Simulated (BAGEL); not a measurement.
# C4H9Cl (2-chloro-2-methylpropane): B3LYP/6-31G(d) (density fitting with cc-pvqz-jkfit, spherical functions)

What is the energy change on altering one bond length of C4H9Cl (2-chloro-2-methylpropane) at B3LYP/6-31G* (density fitting with cc-pvqz-jkfit, spherical functions)? 

The results are computed with BAGEL 1.2.2.

4 further runs of the same task are left out: 3 that didn't finish, 1 set aside as unsound or not needed. Runs told in other sessions of the task aren't counted.

**What was measured.**

NIST CCCBDB quotes, for the gas: dipole moment 2.13 D.

The runs below are set against these values where they give the same quantity.

**1. The structure to begin with**

The species is C4H9Cl (14 atoms), meant as a singlet with charge 0. As SMILES, `CC(C)(C)Cl`. The shape is that of a PBE0-D4/def2-TZVP optimisation.

Bond lengths: C1–C2 1.516 Å, C2–C3 1.516 Å, C2–C4 1.516 Å, C2–Cl5 1.821 Å, C1–H6 1.091 Å, C1–H7 1.091 Å, C1–H8 1.094 Å, C3–H9 1.091 Å, C3–H10 1.091 Å, C3–H11 1.094 Å, C4–H12 1.094 Å, C4–H13 1.091 Å, C4–H14 1.091 Å. Some angles: C1–C2–C3 111.5°, C1–C2–C4 111.5°, C1–C2–Cl5 107.3°, C3–C2–C4 111.5°, C3–C2–Cl5 107.3°, C4–C2–Cl5 107.3°, C2–C1–H6 111.0°, C2–C1–H7 111.0°, C2–C1–H8 109.4°, C2–C3–H9 111.0°.

**2. The energy at B3LYP/6-31G(d) (density fitting with cc-pvqz-jkfit, spherical functions)**

Input file dft.json:

```json
{ "bagel" : [

{
  "title" : "molecule",
  "basis" : "6-31gs.json",
  "df_basis" : "cc-pvqz-jkfit",
  "angstrom" : "true",
  "geometry" : [
    { "atom" : "C", "xyz" : [      -1.325910,       0.550750,       0.216490 ] },
    { "atom" : "C", "xyz" : [       0.118880,       0.274420,      -0.149880 ] },
    { "atom" : "C", "xyz" : [       0.968360,       0.029210,       1.081490 ] },
    { "atom" : "C", "xyz" : [       0.233390,      -0.866490,      -1.141460 ] },
    { "atom" : "Cl", "xyz" : [       0.766190,       1.768450,      -0.965930 ] },
    { "atom" : "H", "xyz" : [      -1.400450,       1.399320,       0.897950 ] },
    { "atom" : "H", "xyz" : [      -1.919640,       0.767030,      -0.672740 ] },
    { "atom" : "H", "xyz" : [      -1.750110,      -0.328540,       0.710670 ] },
    { "atom" : "H", "xyz" : [       0.912000,       0.874080,       1.769260 ] },
    { "atom" : "H", "xyz" : [       2.013220,      -0.127740,       0.810070 ] },
    { "atom" : "H", "xyz" : [       0.607350,      -0.864120,       1.600060 ] },
    { "atom" : "H", "xyz" : [      -0.146780,      -1.785000,      -0.684180 ] },
    { "atom" : "H", "xyz" : [       1.272490,      -1.029390,      -1.430860 ] },
    { "atom" : "H", "xyz" : [      -0.348990,      -0.661980,      -2.040930 ] }
  ]
},

{ "title" : "ks", "xc_func" : "b3lyp", "charge" : 0 },

{ "title" : "print", "file" : "orbitals.molden", "orbitals" : "true" }

]}
```

The basis set 6-31G* is read from a file made from the Basis Set Exchange's data (not shown).

Run with:

```
$ BAGEL_NUM_THREADS=1 BAGEL dft.json > dft.out
```

Output:

```text
* using 1 threads per process

  ===============================================================
  ===============================================================

  *** Geometry ***

  { "atom" : "C", "xyz" : [     -2.505607,      1.040767,      0.409107 ] },
  { "atom" : "C", "xyz" : [      0.224651,      0.518579,     -0.283232 ] },
  { "atom" : "C", "xyz" : [      1.829935,      0.055199,      2.043720 ] },
  { "atom" : "C", "xyz" : [      0.441043,     -1.637429,     -2.157047 ] },
  { "atom" : "Cl", "xyz" : [      1.447889,      3.341886,     -1.825343 ] },
  { "atom" : "H", "xyz" : [     -2.646467,      2.644332,      1.696880 ] },
  { "atom" : "H", "xyz" : [     -3.627594,      1.449477,     -1.271294 ] },
  { "atom" : "H", "xyz" : [     -3.307229,     -0.620851,      1.342972 ] },
  { "atom" : "H", "xyz" : [      1.723430,      1.651772,      3.343417 ] },
  { "atom" : "H", "xyz" : [      3.804434,     -0.241394,      1.530810 ] },
  { "atom" : "H", "xyz" : [      1.147725,     -1.632950,      3.023675 ] },
  { "atom" : "H", "xyz" : [     -0.277374,     -3.373161,     -1.292913 ] },
  { "atom" : "H", "xyz" : [      2.404658,     -1.945265,     -2.703934 ] },
  { "atom" : "H", "xyz" : [     -0.659496,     -1.250961,     -3.856799 ] },

  Number of auxiliary basis functions:     1031

  Since a DF basis is specified, we compute 2- and 3-index integrals:
    o Being stored without compression. Storage requirement is 0.070 GB

  Number of basis functions:       92
  Number of electrons      :       50

    * METHOD: MOLECULE                             1.70

  *** Kohn-Sham DFT ***

    * Removing 30365 points whose weight is below 1.00e-10
    * Grid points: 178319

  === Nuclear Repulsion ===
   242.0863189756

       - DIIS with orbital gradients will be used.

  === KS iteration (b3lyp / 6-31gs.json) ===
      0       -543.00654960          0.13512816           0.96
      1       -469.84680779          0.17786781           0.97
      2       -515.99349349          0.13709958           0.98
      3       -592.15931581          0.13134439           0.97
      4       -602.03260677          0.09590250           0.96
      5       -602.76470476          0.10029470           0.98
      6       -603.88388520          0.09596042           0.98
      7       -608.67523737          0.07033099           0.99
      8       -531.20551414          0.18584300           0.98
      9       -616.12948959          0.05238282           0.98
     10       -617.47498976          0.02622738           0.98
     11       -618.00287757          0.00934859           0.96
     12       -618.05189818          0.00095727           0.95
     13       -618.05202051          0.00081863           0.96
     14       -618.05254780          0.00006049           0.97
     15       -618.05254973          0.00002593           0.96
     16       -618.05255024          0.00000735           0.97
     17       -618.05255027          0.00000106           0.97
     18       -618.05255027          0.00000026           0.98
     19       -618.05255027          0.00000009           0.98
     20       -618.05255027          0.00000006           0.99
     21       -618.05255027          0.00000001           0.99
     22       -618.05255027          0.00000000           0.99
    * SCF iteration converged.

    * Permanent dipole moment:
           (    0.318835,     0.735932,    -0.402031) a.u.

    * METHOD: KS                                  23.67

    * METHOD: PRINT                                0.01

  ===============================================================
```

It took 26 s on 1 thread of Arm Neoverse V2, shared host; peak memory 0.77 GiB.

**3. The distorted shape at the same level**

Input file input.json:

```json
{ "bagel" : [

{
  "title" : "molecule",
  "basis" : "6-31gs.json",
  "df_basis" : "cc-pvqz-jkfit",
  "angstrom" : true,
  "geometry" : [
    { "atom" : "C", "xyz" : [      -1.520114,       0.102515,       0.461319 ] },
    { "atom" : "C", "xyz" : [      -0.075324,      -0.173815,       0.094949 ] },
    { "atom" : "C", "xyz" : [       0.774156,      -0.419025,       1.326319 ] },
    { "atom" : "C", "xyz" : [       0.039186,      -1.314725,      -0.896631 ] },
    { "atom" : "Cl", "xyz" : [       0.766190,       1.768450,      -0.965930 ] },
    { "atom" : "H", "xyz" : [      -1.594654,       0.951085,       1.142779 ] },
    { "atom" : "H", "xyz" : [      -2.113844,       0.318795,      -0.427911 ] },
    { "atom" : "H", "xyz" : [      -1.944314,      -0.776775,       0.955499 ] },
    { "atom" : "H", "xyz" : [       0.717796,       0.425845,       2.014089 ] },
    { "atom" : "H", "xyz" : [       1.819016,      -0.575975,       1.054899 ] },
    { "atom" : "H", "xyz" : [       0.413146,      -1.312355,       1.844889 ] },
    { "atom" : "H", "xyz" : [      -0.340984,      -2.233235,      -0.439351 ] },
    { "atom" : "H", "xyz" : [       1.078286,      -1.477625,      -1.186031 ] },
    { "atom" : "H", "xyz" : [      -0.543194,      -1.110215,      -1.796101 ] }
  ]
},

{
  "title" : "ks",
  "xc_func" : "b3lyp"
},

{
  "title" : "print",
  "file" : "orbitals.molden",
  "orbitals" : true
}

]}
```

The basis set 6-31G* is read from a file made from the Basis Set Exchange's data (not shown).

Run with:

```
$ BAGEL_NUM_THREADS=1 BAGEL input.json > input.out
```

Output:

```text
* using 1 threads per process

  ===============================================================
  ===============================================================

  *** Geometry ***

  { "atom" : "C", "xyz" : [     -2.872599,      0.193725,      0.871767 ] },
  { "atom" : "C", "xyz" : [     -0.142342,     -0.328463,      0.179428 ] },
  { "atom" : "C", "xyz" : [      1.462943,     -0.791842,      2.506380 ] },
  { "atom" : "C", "xyz" : [      0.074051,     -2.484470,     -1.694387 ] },
  { "atom" : "Cl", "xyz" : [      1.447889,      3.341886,     -1.825343 ] },
  { "atom" : "H", "xyz" : [     -3.013459,      1.797290,      2.159539 ] },
  { "atom" : "H", "xyz" : [     -3.994586,      0.602435,     -0.808635 ] },
  { "atom" : "H", "xyz" : [     -3.674221,     -1.467892,      1.805631 ] },
  { "atom" : "H", "xyz" : [      1.356438,      0.804730,      3.806077 ] },
  { "atom" : "H", "xyz" : [      3.437442,     -1.088435,      1.993470 ] },
  { "atom" : "H", "xyz" : [      0.780733,     -2.479992,      3.486335 ] },
  { "atom" : "H", "xyz" : [     -0.644366,     -4.220203,     -0.830253 ] },
  { "atom" : "H", "xyz" : [      2.037665,     -2.792307,     -2.241274 ] },
  { "atom" : "H", "xyz" : [     -1.026488,     -2.098002,     -3.394139 ] },

  Number of auxiliary basis functions:     1031

  Since a DF basis is specified, we compute 2- and 3-index integrals:
    o Being stored without compression. Storage requirement is 0.070 GB

  Number of basis functions:       92
  Number of electrons      :       50

    * METHOD: MOLECULE                             1.70

  *** Kohn-Sham DFT ***

    * Removing 29414 points whose weight is below 1.00e-10
    * Grid points: 179270

  === Nuclear Repulsion ===
   223.1393087010

       - DIIS with orbital gradients will be used.

  === KS iteration (b3lyp / 6-31gs.json) ===
      0       -545.56670413          0.11060130           0.98
      1       -471.00630863          0.17169201           0.96
      2       -513.17563098          0.12532612           0.96
      3       -589.23610871          0.13407324           0.96
      4       -600.85234615          0.07507749           0.96
      5       -601.90367259          0.08358539           0.96
      6       -609.73276709          0.05834593           0.95
      7       -617.83653574          0.01429300           0.96
      8       -617.62835452          0.02066376           0.96
      9       -617.98175653          0.00653115           0.96
     10       -618.01819399          0.00065783           0.95
     11       -618.01846546          0.00026449           0.96
     12       -618.01849737          0.00013300           0.96
     13       -618.01850941          0.00002094           0.95
     14       -618.01851000          0.00000552           0.95
     15       -618.01851004          0.00000160           0.95
     16       -618.01851004          0.00000055           0.96
     17       -618.01851004          0.00000015           0.96
     18       -618.01851004          0.00000005           0.96
     19       -618.01851004          0.00000002           0.95
     20       -618.01851004          0.00000000           0.96
    * SCF iteration converged.

    * Permanent dipole moment:
           (    0.664486,     1.533740,    -0.837770) a.u.

    * METHOD: KS                                  21.44

    * METHOD: PRINT                                0.02

  ===============================================================
```

It took 23 s on 1 thread of Arm Neoverse V2, shared host; peak memory 0.78 GiB.

**4. Summary of results**

Level: B3LYP/6-31G* (density fitting with cc-pvqz-jkfit, spherical functions).

| quantity | value |
| --- | --- |
| first shape: total energy | -618.05255 Eh |
| first shape: dipole moment | 2.28 D |
| first shape: HOMO energy | -7.79 eV |
| first shape: LUMO energy | 0.86 eV |
| first shape: HOMO–LUMO gap | 8.65 eV |
| distorted shape: total energy | -618.01851 Eh |
| distorted shape: dipole moment | 4.75 D |
| distorted shape: HOMO energy | -7.23 eV |
| distorted shape: LUMO energy | -2.34 eV |
| distorted shape: HOMO–LUMO gap | 4.89 eV |
| energy change with the C2–Cl5 bond stretched from 1.821 to 2.368 Å | 0.926 eV |

With the C2–Cl5 bond stretched from 1.821 to 2.368 Å the energy rises by 0.93 eV (89.4 kJ/mol). The first shape isn't relaxed at this level, so the change isn't measured from a minimum. Experiment gives 2.13 D for the dipole moment (NIST CCCBDB), so the computed value is 0.15 D (7 %) too high.
